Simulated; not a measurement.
**BSiH₅ (singlet): correlated methods under varied settings at distance B1–H4 along a hydrogen transfer = 1.296 Å**

What do other methods and options give for BSiH₅ (singlet) at this geometry, and how long do they take?

Method: the settings change from run to run; program: unnamed code, Gaussian basis.

6 further runs of the same task are left out: 1 for a mislabelled method, 4 that didn't finish, 1 set aside as unsound or not needed.

### 1 The geometry

The geometry derives from fragments relaxed apart (PBE0/def2-TZVP) and kept rigid, so it is no stationary point. A hydrogen atom is moved between rigid fragments.

7 atoms, charge 0, spin multiplicity 1.

Atoms are counted from 1 here; the program's logs count them from 0.

Bond lengths: B1–H2 1.193 Å, B1–H3 1.193 Å, B1–H4 1.296 Å, Si5–H6 1.526 Å, Si5–H7 1.526 Å. Angles: H2–B1–H3 120.0°, H2–B1–H4 120.0°, H3–B1–H4 120.0°, H6–Si5–H7 91.2°.

### 2 CCSD(T) on RHF/cc-pVDZ

The input, in.yaml:

```yaml
crystal:
  periodic: [false, false, false]
  atoms:
    - {symbol: B, position_ang: [-2.325578, 0.040114, 0.000000]}
    - {symbol: H, position_ang: [-2.922311, 1.073685, 0.000000]}
    - {symbol: H, position_ang: [-2.922311, -0.993457, 0.000000]}
    - {symbol: H, position_ang: [-1.029578, 0.040114, 0.000000]}
    - {symbol: Si, position_ang: [1.024422, 0.040114, 0.000000]}
    - {symbol: H, position_ang: [1.636603, -0.834170, 1.090012]}
    - {symbol: H, position_ang: [1.636602, -0.834170, -1.090012]}
basis:
  gaussian: {orbitals: cc-pVDZ}
magnetization: {spin_polarized: false}
correlation: {method: ccsd_t, electrons: valence}
scf: {lower_state_search: off}
```

Run with:

```bash
> dft run in.yaml --threads 1 --pin off --events-out ev --progress --plain --max-ram 2393MiB
```

Log, shortened:

```text
Functional definition: HF
  name "HF"
  cite "Fock, Z. Phys. 61, 126 (1930) doi:10.1007/BF01340294"
  parent pbe
[...]
530 factors; integrals over basis functions are off by at most 1.3e-3 eV
[...]
mean field -8609.34438143 eV, -316.3875703944 hartree, gradient 1.2e-6 eV, S^2 0.000000; 0 other end points of the search recorded, 0 dependent functions left out
6 core orbitals not correlated: weight in the atoms' cores, before any rotation towards them, 1.000 or more for the frozen orbitals, at most 0.000 for the correlated occupied ones
reference -8609.34438143 eV, -316.3875703944 hartree; 6, 6 occupied and 45, 45 virtual orbitals, 530 factors
second order -5.11701333 eV of doubles, -0.00000000 eV of singles
cycle   1  -6.11634252 eV  change    -1.0e0 eV  update   7.6e-2
[...]
cycle  12  -6.50244676 eV  change   -1.1e-6 eV  update   7.3e-6
perturbative correction -0.13405993 eV, -0.0049266114 hartree
Total energy: -8615.98088811 eV, -316.6314575166 hartree
Checks for a lower state left out: stability, starts, cluster_reference, orbital_swaps, neighbouring_geometries, increment
```

It took 0.6 s on 1 thread of Arm Neoverse V1, shared host.

From the report: correlation -6.6365 eV; T1 0.012; largest double amplitude 0.09.

### 3 MP2 on UHF/cc-pVDZ

Edit in.yaml of step 2 so:

```diff
@@ -12,4 +12,4 @@
   gaussian: {orbitals: cc-pVDZ}
-magnetization: {spin_polarized: false}
-correlation: {method: ccsd_t, electrons: valence}
-scf: {lower_state_search: off}
+magnetization: {spin_polarized: true, initial_magnetization: 0}
+correlation: {method: mp2, electrons: outside_noble_gas}
+output: {forces: true}
```

Same command.

Log, shortened:

```text
Functional definition: HF
  name "HF"
  cite "Fock, Z. Phys. 61, 126 (1930) doi:10.1007/BF01340294"
  parent pbe
[...]
530 factors; integrals over basis functions are off by at most 1.3e-3 eV
[...]
mean field -8609.38327690 eV, -316.3889997763 hartree, gradient 3.0e-6 eV, S^2 0.273459; 3 other end points of the search recorded, 0 dependent functions left out
6 core orbitals not correlated: weight in the atoms' cores, before any rotation towards them, 1.000 or more for the frozen orbitals, at most 0.000 for the correlated occupied ones
reference -8609.38327690 eV, -316.3889997763 hartree; 6, 6 occupied and 45, 45 virtual orbitals, 530 factors
second order -4.95653746 eV of doubles, -0.00000000 eV of singles
[...]
Total energy: -8614.33981436 eV, -316.5711491683 hartree
Atom 0 at    -2.325578     0.040114     0.000000 Å, force     1.193808    -0.367048    -0.000000 eV/Å
Atom 1 at    -2.922311     1.073685     0.000000 Å, force     0.137280     0.297696    -0.000000 eV/Å
Atom 2 at    -2.922311    -0.993457     0.000000 Å, force    -0.046812    -0.255272     0.000000 eV/Å
Atom 3 at    -1.029578     0.040114     0.000000 Å, force    -1.881793    -0.100955    -0.000000 eV/Å
Atom 4 at     1.024422     0.040114     0.000000 Å, force     1.323620     1.151582     0.000000 eV/Å
Atom 5 at     1.636603    -0.834170     1.090012 Å, force    -0.363051    -0.363001     0.092547 eV/Å
Atom 6 at     1.636602    -0.834170    -1.090012 Å, force    -0.363051    -0.363001    -0.092547 eV/Å
Dipole moment:    -0.309399    -0.076663    -0.000000 e Å
```

Run time: 1.2 s. Hardware: 1 thread of Arm Neoverse V1, shared host.

From the report: ⟨S²⟩ of the determinant 0.273 (pure singlet: 0.00).

### 4 CISD/cc-pVDZ

Edit in.yaml of step 3 so:

```diff
@@ -11,5 +11,4 @@
 basis:
-  gaussian: {orbitals: cc-pVDZ}
-magnetization: {spin_polarized: true, initial_magnetization: 0}
-correlation: {method: mp2, electrons: outside_noble_gas}
+  gaussian: {orbitals: cc-pVDZ, point_charges: [{charge: -0.50, position_ang: [6.314, -0.898, -0.653]}]}
+correlation: {active_space: {ras: {orbitals: [6, 0, 45], electrons: 12, max_holes: 2, max_particles: 2}, fixed_orbitals: true}}
 output: {forces: true}
```

The command is unchanged.

Log, shortened:

```text
Functional definition: HF
  name "HF"
  cite "Fock, Z. Phys. 61, 126 (1930) doi:10.1007/BF01340294"
  parent pbe
[...]
530 factors; integrals over basis functions are off by at most 1.3e-3 eV
[...]
mean field -8609.32512976 eV, -316.3868629086 hartree, gradient 1.7e-6 eV, S^2 0.000000; 0 other end points of the search recorded, 0 dependent functions left out
reference -8609.32512976 eV, -316.3868629086 hartree; 12, 12 occupied and 45, 45 virtual orbitals, 530 factors
state -8615.23132830 eV, -316.6039117016 hartree
[...]
Total energy: -8615.23132830 eV, -316.6039117016 hartree
Atom 0 at    -2.325578     0.040114     0.000000 Å, force     1.258461    -0.327793    -0.003328 eV/Å
Atom 1 at    -2.922311     1.073685     0.000000 Å, force     0.059931     0.295823     0.000673 eV/Å
Atom 2 at    -2.922311    -0.993457     0.000000 Å, force    -0.099502    -0.257982     0.001027 eV/Å
Atom 3 at    -1.029578     0.040114     0.000000 Å, force    -2.045452    -0.060106     0.000958 eV/Å
Atom 4 at     1.024422     0.040114     0.000000 Å, force     1.619596     0.780741    -0.020155 eV/Å
Atom 5 at     1.636603    -0.834170     1.090012 Å, force    -0.386116    -0.226032     0.128056 eV/Å
Atom 6 at     1.636602    -0.834170    -1.090012 Å, force    -0.405199    -0.215271    -0.108664 eV/Å
Dipole moment:    -0.185738    -0.049598    -0.011338 e Å
```

Wall time 4.2 s (1 thread of Arm Neoverse V1, shared host); peak memory 0.34 GiB.

From the report: 103,141 determinants.

### 5 HF/cc-pVDZ

Edit in.yaml of step 4 so:

```diff
@@ -11,4 +11,6 @@
 basis:
-  gaussian: {orbitals: cc-pVDZ, point_charges: [{charge: -0.50, position_ang: [6.314, -0.898, -0.653]}]}
-correlation: {active_space: {ras: {orbitals: [6, 0, 45], electrons: 12, max_holes: 2, max_particles: 2}, fixed_orbitals: true}}
-output: {forces: true}
+  gaussian: {orbitals: cc-pVDZ}
+magnetization: {spin_polarized: false}
+hamiltonian: {xc: hf}
+accuracy: high
+output: {orbitals: {seedname: orbitals}}
```

Launched as before.

Log:

```text
Functional definition: HF
  name "HF"
  cite "Fock, Z. Phys. 61, 126 (1930) doi:10.1007/BF01340294"
  parent pbe
  exchange = exact_x
  correlation = 0
1263 factors; integrals over basis functions are off by at most 3.6e-9 eV
mean field evaluation 1: about -8608.4076 eV, gradient 1.3e1 eV
mean field evaluation 2: about -8608.4111 eV, gradient 1.3e1 eV
mean field evaluation 4: about -8609.3413 eV, gradient 6.4e-1 eV
mean field evaluation 8: about -8609.3444 eV, gradient 8.6e-4 eV
mean field -8609.34440330 eV, -316.3875711982 hartree, gradient 2.0e-8 eV, S^2 0.000000; 0 other end points of the search recorded, 0 dependent functions left out
reference -8609.34440330 eV, -316.3875711982 hartree; 12, 12 occupied and 45, 45 virtual orbitals, 1263 factors
Total energy: -8609.34440330 eV, -316.3875711982 hartree
```

Wall time 0.78 s (1 thread of Arm Neoverse V1, shared host).

### 6 All runs side by side

```csv
level,correlated,functions,energy (eV),time
CCSD(T) on RHF/cc-pVDZ,valence,57,-8615.9809,0.6 s
MP2 on UHF/cc-pVDZ,outside noble gas,57,-8614.3398,1.2 s
CISD/cc-pVDZ (beside a point charge),outside noble gas,57,-8615.2313,4.2 s
HF/cc-pVDZ,,57,-8609.3444,0.78 s
```

### 7 What came out

| quantity | value |
| --- | --- |
| runs | 4 |
| quickest | CCSD(T) on RHF/cc-pVDZ, 0.6 s |
| slowest | CISD/cc-pVDZ (beside a point charge), 4.2 s |

Total energies in different bases, with other cores or another treatment of relativity can't be set against each other. CISD/cc-pVDZ (beside a point charge) took 7 times as long as CCSD(T) on RHF/cc-pVDZ; the jobs differ in more than the method.
